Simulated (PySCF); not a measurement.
# Bicyclo[3.1.0]hex-2-ene (C₆H₈): geometry, NMR shifts, spin-spin couplings, electronic excitations and core binding energies

What NMR shifts, spin-spin couplings, electronic excitations and core binding energies should Bicyclo[3.1.0]hex-2-ene (C₆H₈) (`C1=C[C@H]2C[C@H]2C1`) show?

Programs: PySCF 2.14.0, with density-fitted response routines of our own. Each step states its level of theory. These are calculated values for one molecule in the gas phase, unless marked as measured. Atoms are numbered from 0 throughout.

## (1) Starting geometry

14 atoms, charge 0, multiplicity 1; geometry from: MMFF94s. The atoms were then displaced at random by about 0.03 Å, so the start is not that level's minimum.

Bonds of the start (Å): C0–C1 1.39, C1–C2 1.44, C2–C3 1.63, C3–C4 1.58, C4–C5 1.51, C5–C0 1.40, C4–C2 1.55, C0–H6 1.09, C1–H7 1.07, C2–H8 1.04, C3–H9 0.97, C3–H10 1.15, C4–H11 1.05, C5–H12 1.12, C5–H13 1.11.

## (2) Geometry optimisation at PBE0-D3(BJ)/def2-SVP

What the job is given:

```
{"job": {"xc": "PBE0", "basis": "def2-SVP", "d3": "d3bj", "grid": 1, "shake": 0.03, "kind": "geom"}, "charge": 0, "multiplicity": 1}
C     -1.441250    -0.450380     0.268410
C     -1.139210     0.876430    -0.002620
C      0.215050     1.002990    -0.460650
C      1.497860     0.630760     0.476440
C      0.788110    -0.435830    -0.455470
C     -0.356100    -1.296610     0.012380
H     -2.453310    -0.689560     0.587310
H     -1.723840     1.767730     0.090010
H      0.472670     1.641110    -1.243870
H      2.383080     0.981980     0.280520
H      1.173870     0.551290     1.577740
H      1.377760    -0.780000    -1.248260
H     -0.680490    -2.000550    -0.794340
H     -0.133630    -1.843170     0.955620
```

The run is started by

```
$ OMP_NUM_THREADS=1 python probes_run.py task.json out
```

This one command runs all jobs of the session in turn.

**Question.** This job is followed by: GIAO PBE0/pcSseg-1 NMR shielding, non-relativistic, gas phase; B3LYP/pcJ-1 indirect spin-spin coupling, non-relativistic, gas phase; TDDFT CAM-B3LYP/def2-SVPD, vertical, gas phase, core orbitals frozen in the response; GIAO PBE0/pcSseg-2 NMR shielding, non-relativistic, gas phase; delta-SCF UKS SCAN, pcX-2 on the ionised atom, pcseg-1 elsewhere, spin-free X2C. Predict these results of the whole session: point group; rotational constants (main isotopes); ¹³C shifts against TMS (PBE0/pcSseg-1); ¹H shifts against TMS (PBE0/pcSseg-1); largest coupling of the table (B3LYP/pcJ-1); lowest singlet (CAM-B3LYP/def2-SVPD); lowest triplet; vertical ionisation energy (ΔSCF); C1s binding energies, SCAN/pcX-2; range of the shift of C1.

The runs gave:

```
                                   quantity                                                                value
                                point group                                                                   C1
       rotational constants (main isotopes)                                                 6.35, 4.53, 3.22 GHz
     ¹³C shifts against TMS (PBE0/pcSseg-1)                             145.2, 136.2, 39.1, 26.3, 18.8, 16.7 ppm
      ¹H shifts against TMS (PBE0/pcSseg-1)                  6.15, 5.48, 2.60, 2.35, 1.74, 1.41, 0.78, -0.30 ppm
largest coupling of the table (B3LYP/pcJ-1)                                              ¹J(C,H) C2–H8, 176.3 Hz
       lowest singlet (CAM-B3LYP/def2-SVPD)                                          6.36 eV (195 nm), f = 0.144
                             lowest triplet                                                              4.05 eV
          vertical ionisation energy (ΔSCF)                                                              8.75 eV
           C1s binding energies, SCAN/pcX-2  C5 290.66, C2 290.50, C4 290.48, C3 290.39, C1 290.11, C0 289.95 eV
                   range of the shift of C1                                                   145.2 to 149.0 ppm
```

In words: The start was shaken at random, so part of the energy gained undoes that. The optimisation took 9 steps and gained 1.326 eV; among the close pairs (by a distance rule), C2–C3 changed most, from 1.632 to 1.508 Å. No frequency check was run at this level, so the end point may be a saddle. Of the pairs tabulated at B3LYP/pcJ-1, C2–H8 couples most strongly (176.3 Hz; Fermi contact 174.8 Hz). Couplings across rotatable bonds belong to this one conformer; where others are populated, the observed values are averages. The lowest singlet, at 6.36 eV, is HOMO→LUMO 0.91 and is bright. The lowest triplet lies 2.31 eV below the lowest singlet (triplets in Tamm-Dancoff, singlets in full TDDFT). At CAM-B3LYP/def2-SVPD, the highest states lie near or above the ionisation energy, where they hang on the basis. ΔSCF puts the ionisation energy at 8.75 eV, 0.83 eV above −ε(HOMO). The dipole moment, 0.30 D, compares with 0.29 D measured (one conformer here). In ppm, C1 moves most: its shift spreads over 3.8 ppm, from 145.2 (PBE0/pcSseg-1) to 149.0 (PBE0/pcSseg-2).

**Sources of the measured values.**

From NIST CCCBDB Release 22 (SRD 101), experimental dipoles, for the gas: dipole moment 0.292 D.

Time and hardware: 6 timed runs behind this (inputs of 14 atoms) took 9 to 38 s of wall time each (median 35 s), on one thread of Intel Xeon 6975P-C. For example: PBE0/pcSseg-1 NMR shielding, 9 s; B3LYP/pcJ-1 indirect spin-spin coupling, 22 s; PBE0/pcSseg-2 NMR shielding, 37 s; PBE0-D3(BJ)/def2-SVP geometry optimisation, 37 s; TDDFT CAM-B3LYP/def2-SVPD, 38 s. Each time covers all that its run computed. The hosts were shared, so the times are rough.
